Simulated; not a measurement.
**Computed properties of MgB₂**

MgB$_{2}$:
```
MgB2
1.0
    3.03284     0.00000     0.00000
   -1.51642     2.62652     0.00000
    0.00000     0.00000     3.46450
Mg B
1 2
Direct
  0.00000   0.00000   0.00000
  0.66667   0.33333   0.50000
  0.33333   0.66667   0.50000
```

Space group P6/mmm (No. 191); conventional cell a = b = 3.033 Å, c = 3.464 Å, α = β = 90.00°, γ = 120.00°.

Method: LDA in a plane-wave PAW code. Structure relaxed to zero pressure with the same functional. Other levels are named where they apply.

**Cell and energy**

- Volume per atom: 9.20 Å³
- Density: 2.76 g/cm³
- Formation energy from the elements (no fitted shifts): -0.15 eV/atom

**Electronic structure**

* **Electronic character**: metallic (no gap)
* **Density of states at the Fermi level**: 0.23 states/eV per atom (mean over ±0.08 eV)

**Mechanics**

Bulk modulus (Birch–Murnaghan fit): 1540 kbar
Pressure derivative B′: 3.5
Elastic constants (relaxed ions, GPa): C11 = 454, C12 = 67.0, C13 = 39.2, C33 = 280, C44 = 78.4
Mechanical stability: stable (all eigenvalues of C positive)
Hill bulk and shear moduli: 160 and 128 GPa
Young's modulus: 304 GPa
Poisson's ratio: 0.18
Debye temperature from the elastic constants: 1070 K

**Phonons**

Highest zone-centre frequency: 707 cm⁻¹
Zone-centre stability: no imaginary mode at Γ

Measured values beside these (the calculation is for a static lattice, so differences also hold thermal and zero-point effects unless the basis says static lattice):

| quantity | measured | LDA | basis and source |
|---|---|---|---|
| ΔH_f (eV/atom) | -0.32 | -0.15 | room temperature; 298 K; as given in Amanda Wang, Ryan Kingsbury, Matthew McDermott et al., Scientific Reports (2021), doi:10.1038/s41598-021-94550-5 |

The LDA relaxation kept the symmetry of its start. As this level gives no gap, shear constants depend on the k-mesh and smearing (Fermi–Dirac, 0.1 eV here). As this level gives no gap, phonon frequencies hold no LO–TO term and depend on the k-mesh and smearing (Fermi–Dirac, 0.1 eV here). On the denser mesh and wider smearing of the elastic run this cell carries a stress of 0.8 GPa. The references are the lowest solids computed at this level, not always the standard phases.

Potentials: the later of the program's two PAW sets.
